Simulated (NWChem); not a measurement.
# C2H5F (SMILES CCF): HF/3-21G

We compute energy and forces of C2H5F. 

The calculation is run with NWChem 7.3.0.

## (1) The molecule

C2H5F has 8 atoms, charge 0, and is taken as a singlet. SMILES: `CCF`. Geometry: relaxed at PBE0-D4/def2-TZVP.

Bond lengths: C1–C2 1.504 Å, C2–F3 1.386 Å, C1–H4 1.093 Å, C1–H5 1.092 Å, C1–H6 1.091 Å, C2–H7 1.094 Å, C2–H8 1.094 Å. Some angles: C1–C2–F3 110.1°, C1–C2–H7 111.6°, C1–C2–H8 111.6°, F3–C2–H7 107.4°, F3–C2–H8 107.4°, C2–C1–H4 109.9°, C2–C1–H5 110.8°, C2–C1–H6 110.8°, H7–C2–H8 108.6°, H4–C1–H5 108.4°.

## (2) Energy and gradient at HF/3-21G

File job.nw:

```
start job
title "C2H5F hf"
memory total 2200 mb

geometry units au noautosym nocenter noautoz
  C   -0.81579477   1.07128574  -0.50002153
  C    0.71507237  -1.13213492   0.43558187
  F    3.14318146  -0.35224495   1.03273533
  H   -2.72857555   0.44862098  -0.96867361
  H    0.03514891   1.88689154  -2.19283820
  H   -0.94542998   2.53790219   0.94448512
  H    0.87683292  -2.61065664  -1.00117690
  H   -0.10639158  -1.95775627   2.14446121
end

basis "ao basis" spherical bse
  * library 3-21G
end

scf
  singlet
  rhf
  thresh 1e-08
  maxiter 80
end

task scf gradient
```

Launch:

```console
nwchem job.nw > job.out
```

**Question.** What will come out? Wanted: total energy; dipole moment; HOMO energy; LUMO energy; HOMO–LUMO gap; largest force on an atom.

Answer, from the run:

At HF/3-21G:

| quantity | value |
| --- | --- |
| total energy | -177.10783 Eh |
| dipole moment | 2.21 D |
| HOMO energy | -13.17 eV |
| LUMO energy | 7.39 eV |
| HOMO–LUMO gap | 20.56 eV |
| largest force on an atom | 1.334 eV/Å |

The largest force is 1.33 eV/Å: the shape isn't a stationary point for this species at this level. The measured dipole moment is 1.96 D (NIST CCCBDB); the computed value is 0.25 D (13 %) too high.

**Sources of the measured values.**

From NIST CCCBDB, for the gas: dipole moment 1.96 D.

Timing: the NWChem run behind this (8 atoms in its input) took 1.5 s on one thread of Intel Xeon Platinum 8259CL (Skylake/Cascade Lake). The host was shared with other jobs, which can slow a run.
